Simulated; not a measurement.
## Data sheet: CaCl2 (DFT)

CaCl2:
```
CELL_PARAMETERS angstrom
      6.25089     0.00000     0.00000
      0.00000     6.48751     0.00000
      0.00000     0.00000     4.15601
ATOMIC_POSITIONS crystal
  Ca 0.50000 0.50000 0.50000
  Ca 0.00000 0.00000 0.00000
  Cl 0.77271 0.16785 0.50000
  Cl 0.22729 0.83215 0.50000
  Cl 0.27271 0.33215 0.00000
  Cl 0.72729 0.66785 0.00000
```

Space group Pnnm (No. 58); conventional cell a = 6.251 Å, b = 6.488 Å, c = 4.156 Å, α = β = γ = 90.00°.

Method: the unnamed program at the r²SCAN level (PAW). Structure relaxed to zero pressure with the same functional. Other levels are named where they apply.

### Cell and energy

Volume per atom: 28.09 Å³
Density: 2.19 g/cm³
Formation energy from the elements (no fitted shifts): -2.67 eV/atom

### Electronic structure

* **Band gap**: 6.02 eV (direct)
* **Valence-band maximum**: at Γ
* **Conduction-band minimum**: at Γ
* **Electron effective mass**: 0.63, 1.2, 1.2 mₑ (principal values)
* **Hole effective mass**: 1.7 along y, 2.8 along z (mₑ)
* **HSE06 gap on the r²SCAN cell**: 7.03 eV

### Mechanics

Bulk modulus (Birch–Murnaghan fit): 27.7 GPa
Pressure derivative B′: 3.3

### Charges

Bader charges: Ca +1.62, Cl -0.81 e

Measured values beside these (the calculation is for a static lattice, so differences also hold thermal and zero-point effects unless the basis says static lattice):

```tsv
quantity	measured	r²SCAN	basis and source
gap (eV)	6.90	6.02; HSE06 7.03	temperature not stated; as given in Andrés Aguado, Andrés Ayuela, José M. López et al., Journal of the Physical Society of Japan (1999), arXiv:cond-mat/9901145
```

The first step of the workflow began from a Materials Project structure, measured or hypothetical; the Crystallography Open Database files this formula in space group No. 58, but the cells were not matched. Whether it is the stable phase at ambient conditions was not checked. Symmetry was held in the r²SCAN relaxation; its stability against distortions is not shown here. The references are the lowest solids computed at this level, not always the standard phases (solids in place of the gases).

Potentials: the later of the program's two PAW sets.
